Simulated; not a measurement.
**P2F+ (triplet): correlated methods under varied settings**

What do other methods and options give for P2F+ (triplet) at this geometry, and how long do they take?

Computed with an electronic-structure code, Gaussian basis. Level: the settings change from run to run.

33 further runs of the same task are left out: 11 for a known fault of the program, 10 that didn't finish, 12 set aside as unsound or not needed.

## Step 1: What is computed

The geometry is a PBE0/def2-TZVP stationary point (not a proven minimum) of the parent state, kept for this charge and spin.

3 atoms, charge 1, spin multiplicity 3.

Atoms are counted from 1 here; the program's logs count them from 0.

Bond lengths: F1–P2 1.607 Å, P2–P3 2.278 Å. Angles: F1–P2–P3 98.1°.

## Step 2: MP2 on UHF/6-31G*

File in.yaml:

```yaml
crystal:
  periodic: [false, false, false]
  atoms:
    - {symbol: F, position_ang: [0.000000, -0.771205, 1.406859]}
    - {symbol: P, position_ang: [0.000000, 0.637627, 0.634340]}
    - {symbol: P, position_ang: [0.000000, -0.164593, -1.497266]}
basis:
  gaussian: {orbitals: "6-31G*"}
total_charge: 1
magnetization: {spin_polarized: true, initial_magnetization: 2}
correlation: {method: mp2, electrons: all}
accuracy: high
```

Run with:

```
$ dft run in.yaml --threads 1 --pin off --events-out ev --progress --plain --max-ram 2393MiB
```

The program printed:

```text
Functional definition: HF
  name "HF"
  cite "Fock, Z. Phys. 61, 126 (1930) doi:10.1007/BF01340294"
  parent pbe
  exchange = exact_x
  correlation = 0
955 factors; integrals over basis functions are off by at most 3.8e-9 eV
mean field evaluation 1: about -21233.5959 eV, gradient 3.6e1 eV
mean field evaluation 2: about -21233.6333 eV, gradient 3.6e1 eV
mean field evaluation 4: about -21239.0599 eV, gradient 2.9e0 eV
mean field evaluation 8: about -21239.2324 eV, gradient 5.7e-1 eV
mean field evaluation 16: about -21239.2909 eV, gradient 1.2e-6 eV
mean field evaluation 32: about -21239.3430 eV, gradient 2.3e-8 eV
mean field evaluation 64: about -21238.2752 eV, gradient 5.1e-1 eV
mean field evaluation 96: about -21231.7971 eV, gradient 1.8e1 eV
mean field evaluation 128: about -21239.1643 eV, gradient 1.2e-1 eV
mean field evaluation 160: about -21239.0156 eV, gradient 2.9e0 eV
mean field evaluation 192: about -21239.2909 eV, gradient 6.5e-8 eV
mean field -21239.34297175 eV, -780.5314576682 hartree, gradient 2.9e-8 eV, S^2 2.310090; 15 other end points of the search recorded, 0 dependent functions left out
reference -21239.34297175 eV, -780.5314576682 hartree; 20, 18 occupied and 33, 35 virtual orbitals, 955 factors
second order -9.54842688 eV of doubles, -0.00000000 eV of singles
Total energy: -21248.89139863 eV, -780.8823558838 hartree
```

Wall time 15 s (1 thread of Intel Xeon at 2.50GHz, shared host).

From the report: ⟨S²⟩ of the determinant 2.310 (pure triplet: 2.00).

## Step 3: BCCD(T)/6-31G*

Changes to in.yaml since step 2:

```diff
@@ -10,3 +10,4 @@
 magnetization: {spin_polarized: true, initial_magnetization: 2}
-correlation: {method: mp2, electrons: all}
-accuracy: high
+hamiltonian: {xc: {name: B3LYP}}
+correlation: {method: bccd_t, electrons: outside_noble_gas, diis_vectors: 4}
+scf: {lower_state_search: light}
```

The command is unchanged.

The program printed (excerpt; [...] marks lines left out):

```text
Functional definition: B3LYP
  name "B3LYP"
  cite "Stephens, Devlin, Chabalowski & Frisch, J. Phys. Chem. 98, 11623 (1994) doi:10.1021/j100096a001"
  cite "Becke, Phys. Rev. A 38, 3098 (1988) doi:10.1103/PhysRevA.38.3098"
  cite "Lee, Yang & Parr, Phys. Rev. B 37, 785 (1988) doi:10.1103/PhysRevB.37.785"
  cite "Vosko, Wilk & Nusair, Can. J. Phys. 58, 1200 (1980) doi:10.1139/p80-159"
[...]
459 factors; integrals over basis functions are off by at most 6.6e-4 eV
[...]
mean field -21283.43010442 eV, -782.1516299102 hartree, gradient 3.8e-6 eV, S^2 2.004732; 4 other end points of the search recorded, 0 dependent functions left out
11 core orbitals not correlated: weight in the atoms' cores, before any rotation towards them, 1.000 or more for the frozen orbitals, at most 0.000 for the correlated occupied ones
reference -21238.50052863 eV, -780.5004984543 hartree; 9, 7 occupied and 33, 35 virtual orbitals, 459 factors
second order -10.01178308 eV of doubles, -0.46286787 eV of singles
cycle   1  -10.02149763 eV  change    4.3e-1 eV  update   1.4e-1
[...]
cycle  15  -10.63699550 eV  change    4.0e-6 eV  update   1.5e-5
perturbative correction -0.41270971 eV, -0.0151668021 hartree
Total energy: -21249.55023384 eV, -780.9065676311 hartree
```

Run time: 12 s. Hardware: 1 thread of Intel Xeon at 2.50GHz, shared host.

From the report: ⟨S²⟩ of the determinant 2.005 (pure triplet: 2.00); correlation -11.0497 eV; largest double amplitude 0.07.

## Step 4: MP2 on UHF/def2-SVP

File in.yaml:

```yaml
crystal:
  periodic: [false, false, false]
  atoms:
    - {symbol: F, position_ang: [0.000000, -0.771205, 1.406859]}
    - {symbol: P, position_ang: [0.000000, 0.637627, 0.634340]}
    - {symbol: P, position_ang: [0.000000, -0.164593, -1.497266]}
basis:
  gaussian: {orbitals: def2-SVP, fitting: {mean_field: def2-universal-jkfit}}
total_charge: 1
magnetization: {spin_polarized: true, initial_magnetization: 2}
correlation: {method: mp2, electrons: outside_noble_gas}
scf: {lower_state_search: off}
```

The command is unchanged.

The program printed (excerpt; [...] marks lines left out):

```text
Functional definition: HF
  name "HF"
  cite "Fock, Z. Phys. 61, 126 (1930) doi:10.1007/BF01340294"
  parent pbe
[...]
333 factors; integrals over basis functions are off by at most 8.7e-2 eV
[...]
mean field -21232.04350811 eV, -780.2632073271 hartree, gradient 2.0e-6 eV, S^2 2.019646; 0 other end points of the search recorded, 0 dependent functions left out
11 core orbitals not correlated: weight in the atoms' cores, before any rotation towards them, 1.000 or more for the frozen orbitals, at most 0.000 for the correlated occupied ones
reference -21232.04350811 eV, -780.2632073271 hartree; 9, 7 occupied and 30, 32 virtual orbitals, 333 factors
second order -9.67612648 eV of doubles, -0.00000000 eV of singles
Total energy: -21241.71963459 eV, -780.6187984165 hartree
Checks for a lower state left out: stability, starts, cluster_reference, orbital_swaps, neighbouring_geometries, increment
```

Run time: 0.8 s. Hardware: 1 thread of Intel Xeon at 2.50GHz, shared host.

From the report: ⟨S²⟩ of the determinant 2.020 (pure triplet: 2.00).

## Step 5: NEVPT2(4,8)/cc-pVDZ

File in.yaml:

```yaml
crystal:
  periodic: [false, false, false]
  atoms:
    - {symbol: F, position_ang: [0.000000, -0.771205, 1.406859]}
    - {symbol: P, position_ang: [0.000000, 0.637627, 0.634340]}
    - {symbol: P, position_ang: [0.000000, -0.164593, -1.497266]}
basis:
  gaussian: {orbitals: cc-pVDZ, point_charges: [{charge: 1.00, position_ang: [2.738, -0.838, -0.656]}]}
total_charge: 1
magnetization: {spin_polarized: false, initial_magnetization: 2}
correlation: {method: sc_nevpt2, electrons: valence, active_space: {window: {electrons: 4, orbitals: 8}}}
accuracy: high
```

The command is unchanged.

The program printed:

```text
Functional definition: HF
  name "HF"
  cite "Fock, Z. Phys. 61, 126 (1930) doi:10.1007/BF01340294"
  parent pbe
  exchange = exact_x
  correlation = 0
1008 factors; integrals over basis functions are off by at most 3.4e-9 eV
mean field evaluation 1: about -21230.4566 eV, gradient 5.0e1 eV
mean field evaluation 2: about -21230.5160 eV, gradient 5.0e1 eV
mean field evaluation 4: about -21235.7227 eV, gradient 3.7e0 eV
mean field evaluation 8: about -21235.8968 eV, gradient 7.6e-1 eV
mean field evaluation 16: about -21235.9278 eV, gradient 9.2e-5 eV
mean field evaluation 32: about -21234.8947 eV, gradient 3.0e-1 eV
mean field -21235.92782266 eV, -780.4059532538 hartree, gradient 5.4e-8 eV, S^2 2.000000; 5 other end points of the search recorded, 0 dependent functions left out
reference -21235.92782266 eV, -780.4059532538 hartree; 20, 18 occupied and 30, 32 virtual orbitals, 1008 factors
state -21237.42298512 eV, -780.4608994609 hartree
state -21237.42298512 eV, -780.4608994609 hartree; corrected -21245.78901240 eV, -780.7683452926 hartree
Total energy: -21245.78901240 eV, -780.7683452926 hartree
```

Run time: 14 s. Hardware: 1 thread of Intel Xeon at 2.50GHz, shared host.

From the report: 784 determinants; active occupations 1.94, 0.99, 0.99, 0.02, 0.02, 0.01, 0.01, 0.01.

## Step 6: MRCISD+Q(6,5)/STO-3G

File in.yaml:

```yaml
crystal:
  periodic: [false, false, false]
  atoms:
    - {symbol: F, position_ang: [0.000000, -0.771205, 1.406859]}
    - {symbol: P, position_ang: [0.000000, 0.637627, 0.634340]}
    - {symbol: P, position_ang: [0.000000, -0.164593, -1.497266]}
basis:
  gaussian: {orbitals: STO-3G}
total_charge: 1
magnetization: {spin_polarized: false, initial_magnetization: 2}
correlation: {method: fic_mrcisd_q, electrons: valence, active_space: {window: {electrons: 6, orbitals: 5}}}
scf: {lower_state_search: off}
```

Launched as before.

The program printed (excerpt; [...] marks lines left out):

```text
Functional definition: HF
  name "HF"
  cite "Fock, Z. Phys. 61, 126 (1930) doi:10.1007/BF01340294"
  parent pbe
[...]
262 factors; integrals over basis functions are off by at most 1.5e-5 eV
[...]
mean field -20996.56231154 eV, -771.6094329681 hartree, gradient 4.1e-6 eV, S^2 2.000000; 0 other end points of the search recorded, 0 dependent functions left out
reference -20996.56231154 eV, -771.6094329681 hartree; 20, 18 occupied and 3, 5 virtual orbitals, 262 factors
state -20997.07013166 eV, -771.6280950133 hartree
contracted CI cycle   1: correlation 0.00000000 eV, 0.0000000000 hartree, residual 8.83e0 eV
contracted CI cycle   2: correlation -1.96143683 eV, -0.0720814739 hartree, residual 2.50e0 eV
contracted CI cycle   3: correlation -2.19307976 eV, -0.0805941947 hartree, residual 1.02e0 eV
contracted CI cycle   4: correlation -2.23058661 eV, -0.0819725461 hartree, residual 4.89e-1 eV
contracted CI cycle   5: correlation -2.24033995 eV, -0.0823309747 hartree, residual 2.47e-1 eV
contracted CI cycle   6: correlation -2.24238044 eV, -0.0824059614 hartree, residual 1.21e-1 eV
contracted CI cycle   7: correlation -2.24287694 eV, -0.0824242074 hartree, residual 4.85e-2 eV
contracted CI cycle   8: correlation -2.24295926 eV, -0.0824272324 hartree, residual 2.12e-2 eV
contracted CI cycle   9: correlation -2.24297566 eV, -0.0824278352 hartree, residual 9.15e-3 eV
contracted CI cycle  10: correlation -2.24297878 eV, -0.0824279498 hartree, residual 3.96e-3 eV
contracted CI cycle  11: correlation -2.24297927 eV, -0.0824279677 hartree, residual 1.51e-3 eV
state -20997.07013166 eV, -771.6280950133 hartree; corrected -20999.53026324 eV, -771.7185031812 hartree
Total energy: -20999.53026324 eV, -771.7185031812 hartree
Checks for a lower state left out: stability, starts, cluster_reference, orbital_swaps, neighbouring_geometries, increment
```

Run time: 1.8 s. Hardware: 1 thread of Intel Xeon at 2.50GHz, shared host.

From the report: 52 determinants; active occupations 1.99, 1.53, 1.02, 0.99, 0.48.

## Step 7: BCCD(T) on ROHF/cc-pVDZ

File in.yaml:

```yaml
crystal:
  periodic: [false, false, false]
  atoms:
    - {symbol: F, position_ang: [0.000000, -0.771205, 1.406859]}
    - {symbol: P, position_ang: [0.000000, 0.637627, 0.634340]}
    - {symbol: P, position_ang: [0.000000, -0.164593, -1.497266]}
basis:
  gaussian: {orbitals: cc-pVDZ}
total_charge: 1
magnetization: {spin_polarized: false, initial_magnetization: 2}
correlation: {method: bccd_t, electrons: valence}
scf: {lower_state_search: light}
```

Launched as before.

The program printed (excerpt; [...] marks lines left out):

```text
Functional definition: HF
  name "HF"
  cite "Fock, Z. Phys. 61, 126 (1930) doi:10.1007/BF01340294"
  parent pbe
[...]
515 factors; integrals over basis functions are off by at most 1.1e-3 eV
[...]
mean field -21240.28307285 eV, -780.5660057465 hartree, gradient 2.4e-6 eV, S^2 2.000000; 11 other end points of the search recorded, 0 dependent functions left out
[...]
determinant -21240.28307285 eV, -780.5660057465 hartree, with singles and doubles -21251.11639668 eV, -780.9641230538 hartree
determinant -21238.86303993 eV, -780.5138204991 hartree, with singles and doubles -21249.39034458 eV, -780.9006918093 hartree
determinant -21238.81384471 eV, -780.5120126079 hartree, with singles and doubles -21250.41995615 eV, -780.9385293364 hartree
determinant -21237.66331347 eV, -780.4697313646 hartree, with singles and doubles -21248.42958879 eV, -780.8653846852 hartree
determinant -21237.10442619 eV, -780.4491926361 hartree, with singles and doubles -21248.30514434 eV, -780.8608114361 hartree
11 core orbitals not correlated: weight in the atoms' cores, before any rotation towards them, 1.000 or more for the frozen orbitals, at most 0.000 for the correlated occupied ones
reference -21240.28307285 eV, -780.5660057465 hartree; 9, 7 occupied and 30, 32 virtual orbitals, 515 factors
second order -9.86940935 eV of doubles, -0.07976501 eV of singles
cycle   1  -10.79046004 eV  change    4.3e-2 eV  update   1.9e-2
[...]
cycle  12  -10.79155072 eV  change   -5.5e-6 eV  update   1.4e-5
perturbative correction -0.41770336 eV, -0.0153503153 hartree
Total energy: -21251.49232693 eV, -780.9779382359 hartree
```

It took 30 s on 1 thread of Intel Xeon at 2.50GHz, shared host.

From the report: correlation -11.2093 eV; largest double amplitude 0.07.

## Step 8: The runs in one table

Where basis and cores are those of an earlier UCCSDT(Q)/cc-pVDZ run (-21251.5733 eV), and the state is the same kind, the miss against it is given.

```csv
level,correlated,functions,energy (eV),from UCCSDT(Q) (meV),time
MP2 on UHF/6-31G*,all,53,-21248.8914,,15 s
BCCD(T)/6-31G* (on B3LYP orbitals),outside noble gas,53,-21249.5502,,12 s
MP2 on UHF/def2-SVP,outside noble gas,50,-21241.7196,,0.8 s
"NEVPT2(4,8)/cc-pVDZ (beside a point charge)",valence,50,-21245.7890,,14 s
"MRCISD+Q(6,5)/STO-3G",valence,23,-20999.5303,,1.8 s
BCCD(T) on ROHF/cc-pVDZ,valence,50,-21251.4923,81.0,30 s
```

## Step 9: What came out

```
quantity                          value
    runs                              6
quickest     MP2 on UHF/def2-SVP, 0.8 s
 slowest  BCCD(T) on ROHF/cc-pVDZ, 30 s
```

**Reading.** Total energies in different bases, with other cores or another treatment of relativity can't be set against each other. BCCD(T) on ROHF/cc-pVDZ took 38 times as long as MP2 on UHF/def2-SVP; the jobs differ in more than the method.
